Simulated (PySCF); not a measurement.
# ammonia (NH₃): electronic excitations

Wanted: the electronic excitations of ammonia (NH₃) (`N`), by calculation.

Computed with PySCF 2.14.0, with density-fitted response routines of our own, on a single molecule in the gas phase. Atoms count from 0, in the outputs and in this text.

### Step 1. The molecule as given

4 atoms, charge 0, multiplicity 1; geometry from: GFN2-xTB.

Bonds of the start (Å): N0–H1 1.01, N0–H2 1.01, N0–H3 1.01.

### Step 2. Excited states and response: CAM-B3LYP/def2-SVPD

Job settings and geometry (Å):

```
{"job": {"kind": "uv", "xc": "CAM-B3LYP", "basis": "def2-SVPD", "nstates": 8, "ntriplets": 3}, "charge": 0, "multiplicity": 1}
N      0.005567     0.002694     0.269341
H      0.924501    -0.196064    -0.106804
H     -0.630350    -0.700539    -0.086466
H     -0.289484     0.898682    -0.098925
```

Level: TDDFT CAM-B3LYP/def2-SVPD, vertical, gas phase, core orbitals frozen in the response.

Predict these results of the whole session: lowest singlet (CAM-B3LYP/def2-SVPD); lowest triplet.

As calculated:

| quantity | value |
| --- | --- |
| lowest singlet (CAM-B3LYP/def2-SVPD) | 6.92 eV (179 nm), f = 0.078 |
| lowest triplet | 6.46 eV |

In words: The lowest computed singlet (6.92 eV, vertical) stands against 6.38 eV for the lowest singlet in the measured list; the two are paired by order alone, not by symmetry. The first singlet state (HOMO→LUMO 0.99) lies at 6.92 eV and is bright; of the 8 states computed, the strongest absorption comes from states 7 to 8 together at 12.21 eV (the last computed, so partners may be missing). The lowest triplet lies 0.46 eV below the lowest singlet (triplets in Tamm-Dancoff, singlets in full TDDFT).

**Sources of the measured values.**

Loos, Scemama, Blondel, Garniron, Caffarel, Jacquemin (2018), arXiv:1807.02045, literature column reports, for the gas: excitation to 1A 2(n->3s) 6.38 eV; excitation to 1E(n->3p) 7.9 eV; excitation to 1A 1(n->3p) 8.14 eV.

Run time: the TDDFT CAM-B3LYP/def2-SVPD run behind this (4 atoms in its input) took 1 s of wall time on one thread (processor not recorded).
